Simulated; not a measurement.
System: rock-salt CaTe. Method: r²SCAN0 (plane waves, PAW).

Numerical settings: plane-wave cutoff 520 eV, 8×8×8 k mesh, Fermi–Dirac smearing 0.01 eV, scalar-relativistic PAW data made under PBE.

Pressure at four volumes; x = ln(V/32.391 Å³). One pressure is withheld.

```tsv
V (Å³/atom)	x	P (GPa)
30.771	-0.0513	?
31.298	-0.0343	1.51
32.391	0.0000	0.00
34.010	0.0488	-1.80
```

Problem. Pass a parabola P(x) through the three rows shown, estimate the bulk modulus and its pressure derivative near zero pressure, and predict the withheld pressure.

Solution. Slopes between the rows: (0.00 − (1.51))/(0.0000 − (-0.0343)) = -44.02 and (-1.80 − (0.00))/(0.0488 − (0.0000)) = -36.89 GPa. Their difference over the span 0.0831 is c = 7.13/0.0831 = 85.8 GPa, so P(x) = 1.51 + (-44.02)(x − (-0.0343)) + 85.8 (x − (-0.0343))(x − (0.0000)). At the middle row B = −dP/dx = −[-44.02 + 85.8 × 0.0343] = 41.1 GPa, and B′ = dB/dP = 2c/B = 4.2. At x = -0.0513 the parabola gives 2.33 GPa; the run gives 2.34 GPa. The Birch–Murnaghan fit to the energies at all volumes has B0 = 40.9 GPa and B′ = 4.1.

Measured, for comparison: bulk modulus 41.8 GPa (temperature not stated, not corrected to a static lattice; as tabulated in Roshan et al. (2021), arXiv:2110.13857). Computed (rounded) less measured: bulk modulus -2 %.

Spin–orbit coupling is not included.
